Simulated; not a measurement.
# BSiH5 (singlet): PBE0, B3LYP, wB97X-V over a scan of the distance B1–H4 along a hydrogen transfer, cc-pVDZ, part 2 of 3

Gaussian basis; cc-pVDZ, all electrons in the functionals.

### Step 12. B3LYP, 1.194 Å

Contents of in.yaml:

```yaml
crystal:
  periodic: [false, false, false]
  atoms:
    - {symbol: B, position_ang: [-2.112895, 0.040114, 0.000000]}
    - {symbol: H, position_ang: [-2.709628, 1.073685, 0.000000]}
    - {symbol: H, position_ang: [-2.709629, -0.993457, 0.000000]}
    - {symbol: H, position_ang: [-0.919430, 0.040114, 0.000000]}
    - {symbol: Si, position_ang: [0.930105, 0.040114, 0.000000]}
    - {symbol: H, position_ang: [1.542285, -0.834170, 1.090012]}
    - {symbol: H, position_ang: [1.542285, -0.834170, -1.090012]}
basis:
  gaussian: {orbitals: cc-pVDZ}
magnetization: {spin_polarized: true, initial_magnetization: 0}
hamiltonian: {xc: {name: B3LYP}}
```

Started as:

```sh
> dft run in.yaml --threads 1 --pin off --events-out ev --progress --plain --max-ram 2393MiB
```

The program printed, cut to the lines that bear on the results:

```text
Functional definition: B3LYP
  name "B3LYP"
  cite "Stephens, Devlin, Chabalowski & Frisch, J. Phys. Chem. 98, 11623 (1994) doi:10.1021/j100096a001"
  cite "Becke, Phys. Rev. A 38, 3098 (1988) doi:10.1103/PhysRevA.38.3098"
  cite "Lee, Yang & Parr, Phys. Rev. B 37, 785 (1988) doi:10.1103/PhysRevB.37.785"
  cite "Vosko, Wilk & Nusair, Can. J. Phys. 58, 1200 (1980) doi:10.1139/p80-159"
[...]
530 factors; integrals over basis functions are off by at most 1.3e-3 eV
[...]
mean field -8632.09986469 eV, -317.2238189799 hartree, gradient 2.9e-5 eV, S^2 0.000000; 1 other end points of the search recorded, 0 dependent functions left out
reference -8632.10011064 eV, -317.2238280184 hartree; 12, 12 occupied and 45, 45 virtual orbitals, 530 factors
Total energy: -8632.10011064 eV, -317.2238280184 hartree
```

It took 1.8 s on 1 thread of Arm Neoverse V2, shared host.

From the report: ⟨S²⟩ of the determinant 0.000 (pure singlet: 0.00).

### Step 13. B3LYP, 1.252 Å

Contents of in.yaml:

```yaml
crystal:
  periodic: [false, false, false]
  atoms:
    - {symbol: B, position_ang: [-2.114238, 0.040114, 0.000000]}
    - {symbol: H, position_ang: [-2.710971, 1.073685, 0.000000]}
    - {symbol: H, position_ang: [-2.710971, -0.993457, 0.000000]}
    - {symbol: H, position_ang: [-0.862238, 0.040114, 0.000000]}
    - {symbol: Si, position_ang: [0.928762, 0.040114, 0.000000]}
    - {symbol: H, position_ang: [1.540942, -0.834170, 1.090012]}
    - {symbol: H, position_ang: [1.540942, -0.834170, -1.090012]}
basis:
  gaussian: {orbitals: cc-pVDZ}
magnetization: {spin_polarized: true, initial_magnetization: 0}
hamiltonian: {xc: {name: B3LYP}}
```

Same command.

The program printed, cut to the lines that bear on the results:

```text
Functional definition: B3LYP
  name "B3LYP"
  cite "Stephens, Devlin, Chabalowski & Frisch, J. Phys. Chem. 98, 11623 (1994) doi:10.1021/j100096a001"
  cite "Becke, Phys. Rev. A 38, 3098 (1988) doi:10.1103/PhysRevA.38.3098"
  cite "Lee, Yang & Parr, Phys. Rev. B 37, 785 (1988) doi:10.1103/PhysRevB.37.785"
  cite "Vosko, Wilk & Nusair, Can. J. Phys. 58, 1200 (1980) doi:10.1139/p80-159"
[...]
529 factors; integrals over basis functions are off by at most 1.2e-3 eV
[...]
mean field -8632.07462846 eV, -317.2228915655 hartree, gradient 2.4e-5 eV, S^2 0.000000; 2 other end points of the search recorded, 0 dependent functions left out
reference -8632.07487390 eV, -317.2229005853 hartree; 12, 12 occupied and 45, 45 virtual orbitals, 529 factors
Total energy: -8632.07487390 eV, -317.2229005853 hartree
```

It took 2 s on 1 thread of Arm Neoverse V2, shared host.

From the report: ⟨S²⟩ of the determinant 0.000 (pure singlet: 0.00).

### Step 14. B3LYP, 1.310 Å

Contents of in.yaml:

```yaml
crystal:
  periodic: [false, false, false]
  atoms:
    - {symbol: B, position_ang: [-2.115568, 0.040114, 0.000000]}
    - {symbol: H, position_ang: [-2.712302, 1.073685, 0.000000]}
    - {symbol: H, position_ang: [-2.712302, -0.993457, 0.000000]}
    - {symbol: H, position_ang: [-0.805568, 0.040114, 0.000000]}
    - {symbol: Si, position_ang: [0.927432, 0.040114, 0.000000]}
    - {symbol: H, position_ang: [1.539612, -0.834170, 1.090012]}
    - {symbol: H, position_ang: [1.539612, -0.834170, -1.090012]}
basis:
  gaussian: {orbitals: cc-pVDZ}
magnetization: {spin_polarized: true, initial_magnetization: 0}
hamiltonian: {xc: {name: B3LYP}}
```

Same command.

The program printed, cut to the lines that bear on the results:

```text
Functional definition: B3LYP
  name "B3LYP"
  cite "Stephens, Devlin, Chabalowski & Frisch, J. Phys. Chem. 98, 11623 (1994) doi:10.1021/j100096a001"
  cite "Becke, Phys. Rev. A 38, 3098 (1988) doi:10.1103/PhysRevA.38.3098"
  cite "Lee, Yang & Parr, Phys. Rev. B 37, 785 (1988) doi:10.1103/PhysRevB.37.785"
  cite "Vosko, Wilk & Nusair, Can. J. Phys. 58, 1200 (1980) doi:10.1139/p80-159"
[...]
529 factors; integrals over basis functions are off by at most 1.2e-3 eV
[...]
mean field -8631.99039168 eV, -317.2197959209 hartree, gradient 8.0e-6 eV, S^2 0.000000; 2 other end points of the search recorded, 0 dependent functions left out
reference -8631.99063669 eV, -317.2198049250 hartree; 12, 12 occupied and 45, 45 virtual orbitals, 529 factors
Total energy: -8631.99063669 eV, -317.2198049250 hartree
```

Wall time 2.2 s (1 thread of Arm Neoverse V2, shared host).

From the report: ⟨S²⟩ of the determinant 0.000 (pure singlet: 0.00).

### Step 15. B3LYP, 1.369 Å

Contents of in.yaml:

```yaml
crystal:
  periodic: [false, false, false]
  atoms:
    - {symbol: B, position_ang: [-2.116922, 0.040114, 0.000000]}
    - {symbol: H, position_ang: [-2.713655, 1.073685, 0.000000]}
    - {symbol: H, position_ang: [-2.713656, -0.993457, 0.000000]}
    - {symbol: H, position_ang: [-0.747922, 0.040114, 0.000000]}
    - {symbol: Si, position_ang: [0.926078, 0.040114, 0.000000]}
    - {symbol: H, position_ang: [1.538258, -0.834170, 1.090012]}
    - {symbol: H, position_ang: [1.538258, -0.834170, -1.090012]}
basis:
  gaussian: {orbitals: cc-pVDZ}
magnetization: {spin_polarized: true, initial_magnetization: 0}
hamiltonian: {xc: {name: B3LYP}}
```

The command is unchanged.

The program printed, cut to the lines that bear on the results:

```text
Functional definition: B3LYP
  name "B3LYP"
  cite "Stephens, Devlin, Chabalowski & Frisch, J. Phys. Chem. 98, 11623 (1994) doi:10.1021/j100096a001"
  cite "Becke, Phys. Rev. A 38, 3098 (1988) doi:10.1103/PhysRevA.38.3098"
  cite "Lee, Yang & Parr, Phys. Rev. B 37, 785 (1988) doi:10.1103/PhysRevB.37.785"
  cite "Vosko, Wilk & Nusair, Can. J. Phys. 58, 1200 (1980) doi:10.1139/p80-159"
[...]
529 factors; integrals over basis functions are off by at most 1.2e-3 eV
[...]
mean field -8631.85904616 eV, -317.2149690623 hartree, gradient 6.6e-6 eV, S^2 0.000000; 2 other end points of the search recorded, 0 dependent functions left out
reference -8631.85929083 eV, -317.2149780537 hartree; 12, 12 occupied and 45, 45 virtual orbitals, 529 factors
Total energy: -8631.85929083 eV, -317.2149780537 hartree
```

Wall time 2 s (1 thread of Arm Neoverse V2, shared host).

From the report: ⟨S²⟩ of the determinant 0.000 (pure singlet: 0.00).

### Step 16. B3LYP, 1.427 Å

Contents of in.yaml:

```yaml
crystal:
  periodic: [false, false, false]
  atoms:
    - {symbol: B, position_ang: [-2.118253, 0.040114, 0.000000]}
    - {symbol: H, position_ang: [-2.714986, 1.073685, 0.000000]}
    - {symbol: H, position_ang: [-2.714986, -0.993457, 0.000000]}
    - {symbol: H, position_ang: [-0.691253, 0.040114, 0.000000]}
    - {symbol: Si, position_ang: [0.924747, 0.040114, 0.000000]}
    - {symbol: H, position_ang: [1.536928, -0.834170, 1.090012]}
    - {symbol: H, position_ang: [1.536928, -0.834170, -1.090012]}
basis:
  gaussian: {orbitals: cc-pVDZ}
magnetization: {spin_polarized: true, initial_magnetization: 0}
hamiltonian: {xc: {name: B3LYP}}
```

The command is unchanged.

The program printed, cut to the lines that bear on the results:

```text
Functional definition: B3LYP
  name "B3LYP"
  cite "Stephens, Devlin, Chabalowski & Frisch, J. Phys. Chem. 98, 11623 (1994) doi:10.1021/j100096a001"
  cite "Becke, Phys. Rev. A 38, 3098 (1988) doi:10.1103/PhysRevA.38.3098"
  cite "Lee, Yang & Parr, Phys. Rev. B 37, 785 (1988) doi:10.1103/PhysRevB.37.785"
  cite "Vosko, Wilk & Nusair, Can. J. Phys. 58, 1200 (1980) doi:10.1139/p80-159"
[...]
529 factors; integrals over basis functions are off by at most 1.2e-3 eV
[...]
mean field -8631.69409207 eV, -317.2089071113 hartree, gradient 7.7e-6 eV, S^2 0.000000; 2 other end points of the search recorded, 0 dependent functions left out
reference -8631.69433647 eV, -317.2089160929 hartree; 12, 12 occupied and 45, 45 virtual orbitals, 529 factors
Total energy: -8631.69433647 eV, -317.2089160929 hartree
```

Wall time 2 s (1 thread of Arm Neoverse V2, shared host).

From the report: ⟨S²⟩ of the determinant 0.000 (pure singlet: 0.00).

### Step 17. B3LYP, 1.486 Å

Contents of in.yaml:

```yaml
crystal:
  periodic: [false, false, false]
  atoms:
    - {symbol: B, position_ang: [-2.119606, 0.040114, 0.000000]}
    - {symbol: H, position_ang: [-2.716339, 1.073685, 0.000000]}
    - {symbol: H, position_ang: [-2.716340, -0.993457, 0.000000]}
    - {symbol: H, position_ang: [-0.633606, 0.040114, 0.000000]}
    - {symbol: Si, position_ang: [0.923394, 0.040114, 0.000000]}
    - {symbol: H, position_ang: [1.535574, -0.834170, 1.090012]}
    - {symbol: H, position_ang: [1.535574, -0.834170, -1.090012]}
basis:
  gaussian: {orbitals: cc-pVDZ}
magnetization: {spin_polarized: true, initial_magnetization: 0}
hamiltonian: {xc: {name: B3LYP}}
```

Same command.

The program printed, cut to the lines that bear on the results:

```text
Functional definition: B3LYP
  name "B3LYP"
  cite "Stephens, Devlin, Chabalowski & Frisch, J. Phys. Chem. 98, 11623 (1994) doi:10.1021/j100096a001"
  cite "Becke, Phys. Rev. A 38, 3098 (1988) doi:10.1103/PhysRevA.38.3098"
  cite "Lee, Yang & Parr, Phys. Rev. B 37, 785 (1988) doi:10.1103/PhysRevB.37.785"
  cite "Vosko, Wilk & Nusair, Can. J. Phys. 58, 1200 (1980) doi:10.1139/p80-159"
[...]
529 factors; integrals over basis functions are off by at most 1.2e-3 eV
[...]
mean field -8631.49380082 eV, -317.2015465435 hartree, gradient 9.3e-6 eV, S^2 0.000000; 2 other end points of the search recorded, 0 dependent functions left out
reference -8631.49404500 eV, -317.2015555168 hartree; 12, 12 occupied and 45, 45 virtual orbitals, 529 factors
Total energy: -8631.49404500 eV, -317.2015555168 hartree
```

It took 2.4 s on 1 thread of Arm Neoverse V2, shared host.

From the report: ⟨S²⟩ of the determinant 0.000 (pure singlet: 0.00).

From 1.427 Å: +4.6 kcal/mol.

### Step 18. B3LYP, 1.544 Å

Contents of in.yaml:

```yaml
crystal:
  periodic: [false, false, false]
  atoms:
    - {symbol: B, position_ang: [-2.120937, 0.040114, 0.000000]}
    - {symbol: H, position_ang: [-2.717670, 1.073685, 0.000000]}
    - {symbol: H, position_ang: [-2.717670, -0.993457, 0.000000]}
    - {symbol: H, position_ang: [-0.576937, 0.040114, 0.000000]}
    - {symbol: Si, position_ang: [0.922063, 0.040114, 0.000000]}
    - {symbol: H, position_ang: [1.534244, -0.834170, 1.090012]}
    - {symbol: H, position_ang: [1.534244, -0.834170, -1.090012]}
basis:
  gaussian: {orbitals: cc-pVDZ}
magnetization: {spin_polarized: true, initial_magnetization: 0}
hamiltonian: {xc: {name: B3LYP}}
```

Same command.

The program printed, cut to the lines that bear on the results:

```text
Functional definition: B3LYP
  name "B3LYP"
  cite "Stephens, Devlin, Chabalowski & Frisch, J. Phys. Chem. 98, 11623 (1994) doi:10.1021/j100096a001"
  cite "Becke, Phys. Rev. A 38, 3098 (1988) doi:10.1103/PhysRevA.38.3098"
  cite "Lee, Yang & Parr, Phys. Rev. B 37, 785 (1988) doi:10.1103/PhysRevB.37.785"
  cite "Vosko, Wilk & Nusair, Can. J. Phys. 58, 1200 (1980) doi:10.1139/p80-159"
[...]
529 factors; integrals over basis functions are off by at most 1.3e-3 eV
[...]
mean field -8631.26368948 eV, -317.1930901078 hartree, gradient 1.4e-6 eV, S^2 0.000000; 2 other end points of the search recorded, 0 dependent functions left out
reference -8631.26393346 eV, -317.1930990739 hartree; 12, 12 occupied and 45, 45 virtual orbitals, 529 factors
Total energy: -8631.26393346 eV, -317.1930990739 hartree
```

Run time: 2.4 s. Hardware: 1 thread of Arm Neoverse V2, shared host.

From the report: ⟨S²⟩ of the determinant 0.000 (pure singlet: 0.00).

From 1.427 Å: +9.9 kcal/mol.

### Step 19. B3LYP, 1.603 Å

Contents of in.yaml:

```yaml
crystal:
  periodic: [false, false, false]
  atoms:
    - {symbol: B, position_ang: [-2.122290, 0.040114, 0.000000]}
    - {symbol: H, position_ang: [-2.719023, 1.073685, 0.000000]}
    - {symbol: H, position_ang: [-2.719024, -0.993457, 0.000000]}
    - {symbol: H, position_ang: [-0.519290, 0.040114, 0.000000]}
    - {symbol: Si, position_ang: [0.920710, 0.040114, 0.000000]}
    - {symbol: H, position_ang: [1.532890, -0.834170, 1.090012]}
    - {symbol: H, position_ang: [1.532890, -0.834170, -1.090012]}
basis:
  gaussian: {orbitals: cc-pVDZ}
magnetization: {spin_polarized: true, initial_magnetization: 0}
hamiltonian: {xc: {name: B3LYP}}
```

Launched as before.

The program printed, cut to the lines that bear on the results:

```text
Functional definition: B3LYP
  name "B3LYP"
  cite "Stephens, Devlin, Chabalowski & Frisch, J. Phys. Chem. 98, 11623 (1994) doi:10.1021/j100096a001"
  cite "Becke, Phys. Rev. A 38, 3098 (1988) doi:10.1103/PhysRevA.38.3098"
  cite "Lee, Yang & Parr, Phys. Rev. B 37, 785 (1988) doi:10.1103/PhysRevB.37.785"
  cite "Vosko, Wilk & Nusair, Can. J. Phys. 58, 1200 (1980) doi:10.1139/p80-159"
[...]
529 factors; integrals over basis functions are off by at most 1.4e-3 eV
[...]
mean field -8630.99203388 eV, -317.1831069486 hartree, gradient 1.2e-5 eV, S^2 0.095356; 6 other end points of the search recorded, 0 dependent functions left out
reference -8630.99227786 eV, -317.1831159146 hartree; 12, 12 occupied and 45, 45 virtual orbitals, 529 factors
Total energy: -8630.99227786 eV, -317.1831159146 hartree
```

Run time: 5.5 s. Hardware: 1 thread of Arm Neoverse V2, shared host.

From the report: ⟨S²⟩ of the determinant 0.095 (pure singlet: 0.00).

From 1.427 Å: +16.2 kcal/mol.

### Step 20. wB97X-V, 1.110 Å

Contents of in.yaml:

```yaml
crystal:
  periodic: [false, false, false]
  atoms:
    - {symbol: B, position_ang: [-2.110980, 0.040114, 0.000000]}
    - {symbol: H, position_ang: [-2.707713, 1.073685, 0.000000]}
    - {symbol: H, position_ang: [-2.707714, -0.993457, 0.000000]}
    - {symbol: H, position_ang: [-1.000980, 0.040114, 0.000000]}
    - {symbol: Si, position_ang: [0.932020, 0.040114, 0.000000]}
    - {symbol: H, position_ang: [1.544200, -0.834170, 1.090012]}
    - {symbol: H, position_ang: [1.544200, -0.834170, -1.090012]}
basis:
  gaussian: {orbitals: cc-pVDZ}
magnetization: {spin_polarized: true, initial_magnetization: 0}
hamiltonian: {xc: {name: wB97X-V}}
```

Same command.

The program printed, cut to the lines that bear on the results:

```text
Functional definition: wB97X-V
  name "wB97X-V"
  cite "Mardirossian & Head-Gordon, Phys. Chem. Chem. Phys. 16, 9904 (2014) doi:10.1039/C3CP54374A"
  cite "Becke, J. Chem. Phys. 107, 8554 (1997) doi:10.1063/1.475007"
  cite "Vydrov & Van Voorhis, J. Chem. Phys. 133, 244103 (2010) doi:10.1063/1.3521275"
[...]
      + integral(e_c_pw_opposite_spin*poly(b97_u_opposite, cos0, cos1)) + vv10(b, c)
530 factors; integrals over basis functions are off by at most 1.1e-3 eV
209 factors; integrals over basis functions are off by at most 1.4e-5 eV
[...]
mean field -8629.50891925 eV, -317.1286034911 hartree, gradient 2.0e-5 eV, S^2 0.000000; 1 other end points of the search recorded, 0 dependent functions left out
reference -8629.50891755 eV, -317.1286034289 hartree; 12, 12 occupied and 45, 45 virtual orbitals, 530 factors
Total energy: -8629.50891755 eV, -317.1286034289 hartree
```

It took 8.5 s on 1 thread of Arm Neoverse V2, shared host.

From the report: ⟨S²⟩ of the determinant 0.000 (pure singlet: 0.00).

### Step 21. wB97X-V, 1.194 Å

Contents of in.yaml:

```yaml
crystal:
  periodic: [false, false, false]
  atoms:
    - {symbol: B, position_ang: [-2.112895, 0.040114, 0.000000]}
    - {symbol: H, position_ang: [-2.709628, 1.073685, 0.000000]}
    - {symbol: H, position_ang: [-2.709629, -0.993457, 0.000000]}
    - {symbol: H, position_ang: [-0.919430, 0.040114, 0.000000]}
    - {symbol: Si, position_ang: [0.930105, 0.040114, 0.000000]}
    - {symbol: H, position_ang: [1.542285, -0.834170, 1.090012]}
    - {symbol: H, position_ang: [1.542285, -0.834170, -1.090012]}
basis:
  gaussian: {orbitals: cc-pVDZ}
magnetization: {spin_polarized: true, initial_magnetization: 0}
hamiltonian: {xc: {name: wB97X-V}}
```

Launched as before.

The program printed, cut to the lines that bear on the results:

```text
Functional definition: wB97X-V
  name "wB97X-V"
  cite "Mardirossian & Head-Gordon, Phys. Chem. Chem. Phys. 16, 9904 (2014) doi:10.1039/C3CP54374A"
  cite "Becke, J. Chem. Phys. 107, 8554 (1997) doi:10.1063/1.475007"
  cite "Vydrov & Van Voorhis, J. Chem. Phys. 133, 244103 (2010) doi:10.1063/1.3521275"
[...]
      + integral(e_c_pw_opposite_spin*poly(b97_u_opposite, cos0, cos1)) + vv10(b, c)
530 factors; integrals over basis functions are off by at most 1.3e-3 eV
209 factors; integrals over basis functions are off by at most 1.4e-5 eV
[...]
mean field -8629.61372763 eV, -317.1324551280 hartree, gradient 2.2e-5 eV, S^2 0.000000; 1 other end points of the search recorded, 0 dependent functions left out
reference -8629.61372593 eV, -317.1324550658 hartree; 12, 12 occupied and 45, 45 virtual orbitals, 530 factors
Total energy: -8629.61372593 eV, -317.1324550658 hartree
```

Wall time 8.5 s (1 thread of Arm Neoverse V2, shared host).

From the report: ⟨S²⟩ of the determinant 0.000 (pure singlet: 0.00).

### Step 22. wB97X-V, 1.252 Å

Contents of in.yaml:

```yaml
crystal:
  periodic: [false, false, false]
  atoms:
    - {symbol: B, position_ang: [-2.114238, 0.040114, 0.000000]}
    - {symbol: H, position_ang: [-2.710971, 1.073685, 0.000000]}
    - {symbol: H, position_ang: [-2.710971, -0.993457, 0.000000]}
    - {symbol: H, position_ang: [-0.862238, 0.040114, 0.000000]}
    - {symbol: Si, position_ang: [0.928762, 0.040114, 0.000000]}
    - {symbol: H, position_ang: [1.540942, -0.834170, 1.090012]}
    - {symbol: H, position_ang: [1.540942, -0.834170, -1.090012]}
basis:
  gaussian: {orbitals: cc-pVDZ}
magnetization: {spin_polarized: true, initial_magnetization: 0}
hamiltonian: {xc: {name: wB97X-V}}
```

Same command.

The program printed, cut to the lines that bear on the results:

```text
Functional definition: wB97X-V
  name "wB97X-V"
  cite "Mardirossian & Head-Gordon, Phys. Chem. Chem. Phys. 16, 9904 (2014) doi:10.1039/C3CP54374A"
  cite "Becke, J. Chem. Phys. 107, 8554 (1997) doi:10.1063/1.475007"
  cite "Vydrov & Van Voorhis, J. Chem. Phys. 133, 244103 (2010) doi:10.1063/1.3521275"
[...]
      + integral(e_c_pw_opposite_spin*poly(b97_u_opposite, cos0, cos1)) + vv10(b, c)
529 factors; integrals over basis functions are off by at most 1.2e-3 eV
209 factors; integrals over basis functions are off by at most 1.4e-5 eV
[...]
mean field -8629.57855147 eV, -317.1311624283 hartree, gradient 4.3e-6 eV, S^2 0.000000; 1 other end points of the search recorded, 0 dependent functions left out
reference -8629.57854978 eV, -317.1311623662 hartree; 12, 12 occupied and 45, 45 virtual orbitals, 529 factors
Total energy: -8629.57854978 eV, -317.1311623662 hartree
```

Wall time 9 s (1 thread of Arm Neoverse V2, shared host).

From the report: ⟨S²⟩ of the determinant 0.000 (pure singlet: 0.00).

### Step 23. wB97X-V, 1.310 Å

Contents of in.yaml:

```yaml
crystal:
  periodic: [false, false, false]
  atoms:
    - {symbol: B, position_ang: [-2.115568, 0.040114, 0.000000]}
    - {symbol: H, position_ang: [-2.712302, 1.073685, 0.000000]}
    - {symbol: H, position_ang: [-2.712302, -0.993457, 0.000000]}
    - {symbol: H, position_ang: [-0.805568, 0.040114, 0.000000]}
    - {symbol: Si, position_ang: [0.927432, 0.040114, 0.000000]}
    - {symbol: H, position_ang: [1.539612, -0.834170, 1.090012]}
    - {symbol: H, position_ang: [1.539612, -0.834170, -1.090012]}
basis:
  gaussian: {orbitals: cc-pVDZ}
magnetization: {spin_polarized: true, initial_magnetization: 0}
hamiltonian: {xc: {name: wB97X-V}}
```

The command is unchanged.

The program printed, cut to the lines that bear on the results:

```text
Functional definition: wB97X-V
  name "wB97X-V"
  cite "Mardirossian & Head-Gordon, Phys. Chem. Chem. Phys. 16, 9904 (2014) doi:10.1039/C3CP54374A"
  cite "Becke, J. Chem. Phys. 107, 8554 (1997) doi:10.1063/1.475007"
  cite "Vydrov & Van Voorhis, J. Chem. Phys. 133, 244103 (2010) doi:10.1063/1.3521275"
[...]
      + integral(e_c_pw_opposite_spin*poly(b97_u_opposite, cos0, cos1)) + vv10(b, c)
529 factors; integrals over basis functions are off by at most 1.2e-3 eV
209 factors; integrals over basis functions are off by at most 1.4e-5 eV
[...]
mean field -8629.47938988 eV, -317.1275183068 hartree, gradient 4.6e-6 eV, S^2 0.000000; 1 other end points of the search recorded, 0 dependent functions left out
reference -8629.47938819 eV, -317.1275182447 hartree; 12, 12 occupied and 45, 45 virtual orbitals, 529 factors
Total energy: -8629.47938819 eV, -317.1275182447 hartree
```

It took 9.5 s on 1 thread of Arm Neoverse V2, shared host.

From the report: ⟨S²⟩ of the determinant 0.000 (pure singlet: 0.00).

### Step 24. wB97X-V, 1.369 Å

Contents of in.yaml:

```yaml
crystal:
  periodic: [false, false, false]
  atoms:
    - {symbol: B, position_ang: [-2.116922, 0.040114, 0.000000]}
    - {symbol: H, position_ang: [-2.713655, 1.073685, 0.000000]}
    - {symbol: H, position_ang: [-2.713656, -0.993457, 0.000000]}
    - {symbol: H, position_ang: [-0.747922, 0.040114, 0.000000]}
    - {symbol: Si, position_ang: [0.926078, 0.040114, 0.000000]}
    - {symbol: H, position_ang: [1.538258, -0.834170, 1.090012]}
    - {symbol: H, position_ang: [1.538258, -0.834170, -1.090012]}
basis:
  gaussian: {orbitals: cc-pVDZ}
magnetization: {spin_polarized: true, initial_magnetization: 0}
hamiltonian: {xc: {name: wB97X-V}}
```

Launched as before.

The program printed, cut to the lines that bear on the results:

```text
Functional definition: wB97X-V
  name "wB97X-V"
  cite "Mardirossian & Head-Gordon, Phys. Chem. Chem. Phys. 16, 9904 (2014) doi:10.1039/C3CP54374A"
  cite "Becke, J. Chem. Phys. 107, 8554 (1997) doi:10.1063/1.475007"
  cite "Vydrov & Van Voorhis, J. Chem. Phys. 133, 244103 (2010) doi:10.1063/1.3521275"
[...]
      + integral(e_c_pw_opposite_spin*poly(b97_u_opposite, cos0, cos1)) + vv10(b, c)
529 factors; integrals over basis functions are off by at most 1.2e-3 eV
209 factors; integrals over basis functions are off by at most 1.4e-5 eV
[...]
mean field -8629.32735680 eV, -317.1219311942 hartree, gradient 6.6e-6 eV, S^2 0.000000; 1 other end points of the search recorded, 0 dependent functions left out
reference -8629.32735511 eV, -317.1219311321 hartree; 12, 12 occupied and 45, 45 virtual orbitals, 529 factors
Total energy: -8629.32735511 eV, -317.1219311321 hartree
```

Run time: 8.5 s. Hardware: 1 thread of Arm Neoverse V2, shared host.

From the report: ⟨S²⟩ of the determinant 0.000 (pure singlet: 0.00).

(Part 2 of 3 ends here.)
